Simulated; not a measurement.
For diamond-structure Ge, BLYP (PAW) gives:

```
Quantity                         Result
-----------------------------  --------
lattice constant a              5.883 Å
bulk modulus                   45.7 GPa
band gap at the measured cell   0.00 eV
```

Q: What does Hartree–Fock (plane waves, PAW) give for the same quantities?

A: 
- lattice constant a: 5.735 Å (decreases by 2.5 %)
- bulk modulus: 83.4 GPa (grows by 82 %)
- band gap at the measured cell: 5.80 eV (goes up by 5.80 eV)

For comparison: lattice constant a 5.644 Å (measured, static lattice: zero-point anharmonic expansion removed; as tabulated in Mejia-Rodriguez and Trickey (2018), arXiv:1807.09216); bulk modulus 77.3 GPa (measured, low-temperature value with the zero-point effect removed, our sources range from 77.3 to 79.4; as tabulated in Tanner et al. (2021), arXiv:2110.11888); band gap 0.79 eV (measured, measured zero-point renormalisation of 52 meV added back here; inputs from Miglio et al. (2020), arXiv:2011.12765).

Changes are worked out from the printed values.

Unless a cell is named, each level is at its own relaxed cell (BLYP 25.44, Hartree–Fock 23.57 Å³/atom).

Spin–orbit coupling is included only where a level's name says +SOC; with heavier elements it mostly lowers gaps and can invert bands. A gap of zero means that the bands touch or overlap. Density-functional gaps are differences of (generalised) Kohn–Sham levels.

Caveats: BLYP's relaxed cell is over a tenth larger in volume than the published one, which is the level's own overestimate. The program's density-functional and Hartree–Fock values are scalar-relativistic unless marked +SOC, with PAW data made under PBE.
